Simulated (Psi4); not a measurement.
# CAM-B3LYP/def2-TZVP run of OCS (carbonyl sulfide), part 2 of 2

Psi4 1.11.

## (3) The doublet cation, same level

cos.xyz reads:

```xyz
3
COS
O      0.921990     0.684410     0.582150
C      0.096740     0.071800     0.061080
S     -1.018720    -0.756210    -0.643230
```

cos.py reads:

```python
import psi4

psi4.set_memory(2200000000)
psi4.set_num_threads(1)
psi4.core.set_output_file('run.log', False)

with open('cos.xyz') as f:
    atoms = ''.join(f.readlines()[2:])
molecule = psi4.geometry('1 2\n' + atoms + 'symmetry c1')

psi4.set_options({
    'basis': 'def2-TZVP',
    'reference': 'uks',
    'puream': True,
    'e_convergence': 1e-09,
    'd_convergence': 1e-08,
    'scf_type': 'pk',
    'dft_radial_points': 99,
    'dft_spherical_points': 590,
    'maxiter': 100,
})

e, wfn = psi4.gradient("cam-b3lyp", return_wfn=True)
psi4.oeprop(wfn, "WIBERG_LOWDIN_INDICES", "MULLIKEN_CHARGES", "LOWDIN_CHARGES", title="CAM-B3LYP")
print('gradient / Eh bohr^-1')
print(e.np.round(6))
print(f'energy = {wfn.energy():.10f} Eh')
```

Launch:

```console
$ python cos.py
```

run.log:

```text
gradient() will perform analytic gradient computation.

   => Loading Basis Set <=

    Name: DEF2-TZVP
    Role: ORBITAL
    Keyword: BASIS

         ---------------------------------------------------------
                                   SCF
                              UKS Reference
                        1 Threads,   2098 MiB Core
         ---------------------------------------------------------

  ==> Geometry <==

    Molecular point group: c1
    Full point group: C_inf_v

    Geometry (in Angstrom), charge = 1, multiplicity = 2:

       Center              X                  Y                   Z               Mass
    ------------   -----------------  -----------------  -----------------  -----------------
         O           -0.000013849669     0.000004121931     1.675378928447    15.994914619570
         C           -0.000013849669     0.000004121931     0.523058435051    12.000000000000
         S            0.000012126843    -0.000003609185    -1.034472992261    31.972071174400

  Running in c1 symmetry.

  Rotational constants: A = ************  B =      0.20460  C =      0.20460 [cm^-1]
  Rotational constants: A = ************  B =   6133.72182  C =   6133.72182 [MHz]
  Nuclear repulsion =   79.654995893813847

  Charge       = 1
  Multiplicity = 2
  Electrons    = 29
  Nalpha       = 15
  Nbeta        = 14

  ==> Algorithm <==

  SCF Algorithm Type is PK.
  DIIS enabled.
  MOM disabled.
  Fractional occupation disabled.
  Guess Type is SAD.
  Energy threshold   = 1.00e-09
  Density threshold  = 1.00e-08
  Integral threshold = 1.00e-12

  ==> Primary Basis <==

  Basis Set: DEF2-TZVP
    Blend: DEF2-TZVP
    Number of shells: 35
    Number of basis functions: 99
    Number of Cartesian functions: 114
    Spherical Harmonics?: true
    Max angular momentum: 3

  ==> DFT Potential <==

   => LibXC <=

    Version 7.1.2

   => Composite Functional: CAM-B3LYP <=

    CAM-B3LYP Hyb-GGA Exchange-Correlation Functional

    Deriv               =              1
    GGA                 =           TRUE
    Meta                =          FALSE

    Exchange Hybrid     =           TRUE
    MP2 Hybrid          =          FALSE

   => Exchange Functionals <=

    0.3500         Becke 88 [omega = 0.3300]
    0.4600   Short-range recipe for B88 functional - erf [omega = 0.3300]

   => Exact (HF) Exchange <=

    0.4600            HF,LR [omega = 0.3300]
    0.1900               HF

   => Correlation Functionals <=

    0.1900   Vosko, Wilk & Nusair (VWN5)
    0.8100   Lee, Yang & Parr

   => LibXC Density Thresholds  <==

    XC_HYB_GGA_XC_CAM_B3LYP:  1.00E-14

   => Molecular Quadrature <=

    Radial Scheme          =       TREUTLER
    Pruning Scheme         =           NONE
    Nuclear Scheme         =       TREUTLER

    Blocking Scheme        =         OCTREE
    BS radius alpha        =              1
    Pruning alpha          =              1
    Radial Points          =             99
    Spherical Points       =            590
    Total Points           =         165482
    Total Blocks           =           1295
    Max Points             =            255
    Max Functions          =             97
    Weights Tolerance      =       1.00E-15

  ==> Integral Setup <==

  Using in-core PK algorithm.
   Calculation information:
      Number of atoms:                   3
      Number of AO shells:              35
      Number of primitives:             67
      Number of atomic orbitals:       114
      Number of basis functions:        99

      Integral cutoff                 1.00e-12
      Number of threads:                 1

  Performing in-core PK
  Using 36761175 doubles for integral storage.
  We computed 182851 shell quartets total.
  Whereas there are 198765 unique shell quartets.

  Computing range-separated integrals for PK
  We computed 182851 wK shell quartets total.
  Whereas there are 198765 wK unique shell quartets.

  ==> DiskJK: Disk-Based J/K Matrices <==

    J tasked:                  Yes
    K tasked:                  Yes
    wK tasked:                 Yes
    Omega:               3.300E-01
    Memory [MiB]:             1173
    Schwarz Cutoff:          1E-12

  Cached 100.0% of DFT collocation blocks in 0.391 [GiB].

  Minimum eigenvalue in the overlap matrix is 7.4308669350E-04.
  Reciprocal condition number of the overlap matrix is 1.4179840027E-04.
    Using symmetric orthogonalization.

  ==> Pre-Iterations <==

  SCF Guess: Superposition of Atomic Densities via on-the-fly atomic UHF (no occupation information).

   -------------------------
    Irrep   Nso     Nmo
   -------------------------
     A         99      99
   -------------------------
    Total      99      99
   -------------------------

  ==> Iterations <==

                        Total Energy        Delta E     RMS |[F,P]|

   @UKS iter SAD:  -511.11328252099855   -5.11113e+02   0.00000e+00
   @UKS iter   1:  -511.06008261515876    5.31999e-02   5.00485e-03 DIIS/ADIIS
   @UKS iter   2:  -510.79442265313793    2.65660e-01   9.57933e-03 DIIS/ADIIS
   @UKS iter   3:  -511.14887041823727   -3.54448e-01   7.53836e-04 DIIS/ADIIS
   @UKS iter   4:  -511.15073784344986   -1.86743e-03   2.84759e-04 DIIS/ADIIS
   @UKS iter   5:  -511.15122437614474   -4.86533e-04   1.74451e-04 DIIS/ADIIS
   @UKS iter   6:  -511.15143036155087   -2.05985e-04   3.78639e-05 DIIS
   @UKS iter   7:  -511.15146256666236   -3.22051e-05   1.30311e-05 DIIS
   @UKS iter   8:  -511.15146697960830   -4.41295e-06   6.92878e-06 DIIS
   @UKS iter   9:  -511.15146878816881   -1.80856e-06   3.23489e-06 DIIS
   @UKS iter  10:  -511.15146908169379   -2.93525e-07   7.50294e-07 DIIS
   @UKS iter  11:  -511.15146910248660   -2.07928e-08   2.49806e-07 DIIS
   @UKS iter  12:  -511.15146910464216   -2.15556e-09   9.09023e-08 DIIS
   @UKS iter  13:  -511.15146910491057   -2.68415e-10   4.22807e-08 DIIS
   @UKS iter  14:  -511.15146910497106   -6.04814e-11   1.50819e-08 DIIS
   @UKS iter  15:  -511.15146910497970   -8.64020e-12   6.48319e-09 DIIS
  Energy and wave function converged.

  ==> Post-Iterations <==

   Electrons on quadrature grid:
      Nalpha   =   14.9999999969 ; deviation = -3.070e-09
      Nbeta    =   13.9999999978 ; deviation = -2.222e-09
      Ntotal   =   28.9999999947 ; deviation = -5.292e-09

   @Spin Contamination Metric:   1.679639810E-02
   @S^2 Expected:                7.500000000E-01
   @S^2 Observed:                7.667963981E-01
   @S   Expected:                5.000000000E-01
   @S   Observed:                5.000000000E-01

    Orbital Energies [Eh]
    ---------------------

    Alpha Occupied:

       1A    -89.322888     2A    -19.606894     3A    -10.706566
       4A     -8.396262     5A     -6.365920     6A     -6.357442
       7A     -6.349440     8A     -1.527788     9A     -1.242551
      10A     -0.916680    11A     -0.858141    12A     -0.851701
      13A     -0.842042    14A     -0.707906    15A     -0.670210

    Alpha Virtual:

      16A     -0.283602    17A     -0.268400    18A     -0.186193
      19A     -0.119361    20A     -0.021815    21A      0.014198
      22A      0.022467    23A      0.063328    24A      0.064449
      25A      0.087932    26A      0.098156    27A      0.102112
      28A      0.207701    29A      0.217921    30A      0.228238
      31A      0.325996    32A      0.365002    33A      0.373134
      34A      0.441292    35A      0.441421    36A      0.507680
      37A      0.639036    38A      0.658913    39A      0.863750
      40A      0.878857    41A      0.954219    42A      1.154345
      43A      1.159800    44A      1.165869    45A      1.167810
      46A      1.178794    47A      1.205266    48A      1.228458
      49A      1.238676    50A      1.238951    51A      1.281801
      52A      1.371121    53A      1.371280    54A      1.511129
      55A      1.533853    56A      1.536875    57A      1.540549
      58A      1.580622    59A      1.742907    60A      1.759772
      61A      2.023072    62A      2.042269    63A      2.057857
      64A      2.108449    65A      2.394936    66A      2.394937
      67A      2.396134    68A      2.639630    69A      2.651004
      70A      2.658984    71A      2.659037    72A      2.749761
      73A      2.749875    74A      2.795227    75A      2.949191
      76A      2.963999    77A      3.126351    78A      3.571439
      79A      3.582451    80A      3.712799    81A      4.450826
      82A      4.870144    83A      4.870146    84A      5.269040
      85A      5.269044    86A      6.005902    87A      6.005997
      88A      6.120362    89A      6.134537    90A      6.252235
      91A      6.494083    92A      6.509006    93A      6.853218
      94A      8.545399    95A      8.571060    96A      9.065771
      97A     20.270374    98A     22.414972    99A     43.494749

    Beta Occupied:

       1A    -89.317385     2A    -19.599079     3A    -10.709242
       4A     -8.390963     5A     -6.354290     6A     -6.348636
       7A     -6.346040     8A     -1.514211     9A     -1.211804
      10A     -0.903878    11A     -0.838350    12A     -0.836360
      13A     -0.817806    14A     -0.657292

    Beta Virtual:

      15A     -0.465084    16A     -0.267437    17A     -0.246601
      18A     -0.175549    19A     -0.113252    20A     -0.020007
      21A      0.018496    22A      0.022638    23A      0.099719
      24A      0.099954    25A      0.101532    26A      0.104615
      27A      0.107213    28A      0.220144    29A      0.231591
      30A      0.235353    31A      0.330385    32A      0.374568
      33A      0.374893    34A      0.442962    35A      0.443167
      36A      0.516494    37A      0.643896    38A      0.666312
      39A      0.878600    40A      0.880486    41A      0.957487
      42A      1.149721    43A      1.157052    44A      1.180135
      45A      1.190905    46A      1.191441    47A      1.230249
      48A      1.232342    49A      1.256668    50A      1.257182
      51A      1.287339    52A      1.409404    53A      1.409629
      54A      1.545799    55A      1.546302    56A      1.556982
      57A      1.557751    58A      1.587292    59A      1.761745
      60A      1.762677    61A      2.045964    62A      2.046384
      63A      2.063449    64A      2.111868    65A      2.389028
      66A      2.389032    67A      2.404257    68A      2.650043
      69A      2.650069    70A      2.651901    71A      2.652412
      72A      2.752109    73A      2.752345    74A      2.803247
      75A      2.964436    76A      2.965676    77A      3.128018
      78A      3.577117    79A      3.581917    80A      3.713999
      81A      4.456947    82A      4.889705    83A      4.889732
      84A      5.282236    85A      5.282551    86A      6.033039
      87A      6.033790    88A      6.137771    89A      6.137845
      90A      6.261532    91A      6.512922    92A      6.515136
      93A      6.861123    94A      8.574483    95A      8.576781
      96A      9.072791    97A     20.279938    98A     22.413506
      99A     43.502878

    Final Occupation by Irrep:
              A
    DOCC [    14 ]
    SOCC [     1 ]
    NA   [    15 ]
    NB   [    14 ]

  @UKS Final Energy:  -511.15146910497970

   => Energetics <=

    Nuclear Repulsion Energy =             79.6549958938138474
    One-Electron Energy =                -852.5060143371592858
    Two-Electron Energy =                 291.4332656036883122
    DFT Exchange-Correlation Energy =     -29.7337162653225953
    Empirical Dispersion Energy =           0.0000000000000000
    VV10 Nonlocal Energy =                  0.0000000000000000
    Total Energy =                       -511.1514691049796966

  UHF NO Occupations:
  HONO-2 :   13  A 1.9986031
  HONO-1 :   14  A 1.9934922
  HONO-0 :   15  A 1.0000000
  LUNO+0 :   16  A 0.0065078
  LUNO+1 :   17  A 0.0013969
  LUNO+2 :   18  A 0.0003050
  LUNO+3 :   19  A 0.0000977

Computation Completed

Properties will be evaluated at   0.000000,   0.000000,   0.000000 [a0]

Properties computed using the SCF density matrix

 Multipole Moments:

 ------------------------------------------------------------------------------------
     Multipole            Electronic (a.u.)      Nuclear  (a.u.)        Total (a.u.)
 ------------------------------------------------------------------------------------

 L = 1.  Multiply by 2.5417464519 to convert [e a0] to [Debye]
 Dipole X            :          0.0000015            0.0000003            0.0000017
 Dipole Y            :         -0.0000015           -0.0000001           -0.0000016
 Dipole Z            :         -0.6897468           -0.0192484           -0.7089953
 Magnitude           :                                                    0.7089953

 ------------------------------------------------------------------------------------

	total time  =         21 seconds =       0.35 minutes

         ------------------------------------------------------------
                                   SCF GRAD
         ------------------------------------------------------------

  ==> Geometry <==

    Molecular point group: c1
    Full point group: C_inf_v

    Geometry (in Angstrom), charge = 1, multiplicity = 2:

       Center              X                  Y                   Z               Mass
    ------------   -----------------  -----------------  -----------------  -----------------
         O           -0.000013849669     0.000004121931     1.675378928447    15.994914619570
         C           -0.000013849669     0.000004121931     0.523058435051    12.000000000000
         S            0.000012126843    -0.000003609185    -1.034472992261    31.972071174400

  Nuclear repulsion =   79.654995893813847

  ==> Basis Set <==

  Basis Set: DEF2-TZVP
    Blend: DEF2-TZVP
    Number of shells: 35
    Number of basis functions: 99
    Number of Cartesian functions: 114
    Spherical Harmonics?: true
    Max angular momentum: 3

  ==> DirectJKGrad: Integral-Direct SCF Gradients <==

    Gradient:                    1
    J tasked:                  Yes
    K tasked:                  Yes
    wK tasked:                 Yes
    Omega:               3.300E-01
    Integrals threads:           1
    Schwarz Cutoff:          1E-12

  ==> DFT Potential <==

   => LibXC <=

    Version 7.1.2

   => Composite Functional: CAM-B3LYP <=

    CAM-B3LYP Hyb-GGA Exchange-Correlation Functional

    Deriv               =              1
    GGA                 =           TRUE
    Meta                =          FALSE

    Exchange Hybrid     =           TRUE
    MP2 Hybrid          =          FALSE

   => Exchange Functionals <=

    0.3500         Becke 88 [omega = 0.3300]
    0.4600   Short-range recipe for B88 functional - erf [omega = 0.3300]

   => Exact (HF) Exchange <=

    0.4600            HF,LR [omega = 0.3300]
    0.1900               HF

   => Correlation Functionals <=

    0.1900   Vosko, Wilk & Nusair (VWN5)
    0.8100   Lee, Yang & Parr

   => LibXC Density Thresholds  <==

    XC_HYB_GGA_XC_CAM_B3LYP:  1.00E-14

   => Molecular Quadrature <=

    Radial Scheme          =       TREUTLER
    Pruning Scheme         =           NONE
    Nuclear Scheme         =       TREUTLER

    Blocking Scheme        =         OCTREE
    BS radius alpha        =              1
    Pruning alpha          =              1
    Radial Points          =             99
    Spherical Points       =            590
    Total Points           =         165482
    Total Blocks           =           1295
    Max Points             =            255
    Max Functions          =             97
    Weights Tolerance      =       1.00E-15

  -Total Gradient:
     Atom            X                  Y                   Z
    ------   -----------------  -----------------  -----------------
       1        0.000000870753    -0.000000401286     0.048797019063
       2       -0.000000790679     0.000000482613    -0.092225956710
       3       -0.000000080028    -0.000000081332     0.043429147463

	total time  =         11 seconds =       0.18 minutes

Properties will be evaluated at   0.000000,   0.000000,   0.000000 [a0]

Properties computed using the CAM-B3LYP density matrix

  Mulliken Charges: (a.u.)
   Center  Symbol    Alpha    Beta     Spin     Total
       1     O     4.06712  3.79102  0.27610  0.14187
       2     C     2.74925  2.85409 -0.10484  0.39666
       3     S     8.18363  7.35490  0.82874  0.46147

   Total alpha = 15.00000, Total beta = 14.00000, Total charge =  1.00000

  Lowdin Charges: (a.u.)
   Center  Symbol    Alpha    Beta     Spin     Total
       1     O     3.88865  3.66160  0.22705  0.44975
       2     C     3.23210  3.19385  0.03826 -0.42595
       3     S     7.87925  7.14455  0.73470  0.97620

  Total alpha = 15.00000, Total beta = 14.00000, Total charge =  1.00000

  Wiberg Bond Indices using Orthogonal Lowdin Orbitals:

  Total Bond Index:
  Irrep: 1 Size: 3 x 3

                 1                   2                   3

    1     0.00000000000000     3.01407175123815     0.32660785139876
    2     3.01407175123815     0.00000000000000     2.45216226144675
    3     0.32660785139876     2.45216226144675     0.00000000000000

  Alpha Contribution:
  Irrep: 1 Size: 3 x 3

                 1                   2                   3

    1     0.00000000000000     1.48022681397913     0.15068627366624
    2     1.48022681397913     0.00000000000000     1.35264870383583
    3     0.15068627366624     1.35264870383583     0.00000000000000

  Beta Contribution:
  Irrep: 1 Size: 3 x 3

                 1                   2                   3

    1     0.00000000000000     1.53384493725902     0.17592157773252
    2     1.53384493725902     0.00000000000000     1.09951355761092
    3     0.17592157773252     1.09951355761092     0.00000000000000

  Atomic Valences:

 #  #
 Irrep: 1
      1:    3.340679602636912
      2:    5.466234012684902
      3:    2.778770112845511
```

On the terminal:

```text
gradient / Eh bohr^-1
[[ 1.0000e-06 -0.0000e+00  4.8797e-02]
 [-1.0000e-06  0.0000e+00 -9.2226e-02]
 [-0.0000e+00 -0.0000e+00  4.3429e-02]]
energy = -511.1514691050 Eh
```

Run time: 33 s. Hardware: 1 thread of AMD EPYC 7B13 (Zen 3), shared host; peak memory 0.89 GiB.

## (4) Outcome

The summary covers parts 1 to 2.

Level: CAM-B3LYP/def2-TZVP.

```
                                          quantity          value
                         singlet OCS: total energy  -511.56634 Eh
                        singlet OCS: dipole moment         0.73 D
                          singlet OCS: HOMO energy       -9.94 eV
                          singlet OCS: LUMO energy        0.34 eV
                        singlet OCS: HOMO–LUMO gap       10.28 eV
             singlet OCS: largest force on an atom     0.354 eV/Å
                      doublet cation: total energy  -511.15147 Eh
doublet cation: HOMO energy (highest over α and β)      -17.89 eV
 doublet cation: LUMO energy (lowest over α and β)      -12.66 eV
                              doublet cation: ⟨S²⟩          0.767
          doublet cation: largest force on an atom     4.742 eV/Å
vertical ionisation energy (to the doublet cation)      11.289 eV
```

What this shows: Removing an electron at fixed nuclei costs 11.29 eV (1089 kJ/mol). The largest force (singlet OCS) is 0.35 eV/Å: the shape isn't a stationary point for this species at this level. The negative HOMO energy of the first species, 9.94 eV, lies 1.35 eV below that difference. At CAM-B3LYP/def2-TZVP: Experiment gives 0.71 D for the dipole moment (NIST CCCBDB), so the computed value is 0.02 D (2.4 %) too high. Mulliken charges (doublet cation) run from +0.14 on O1 to +0.46 on S3.
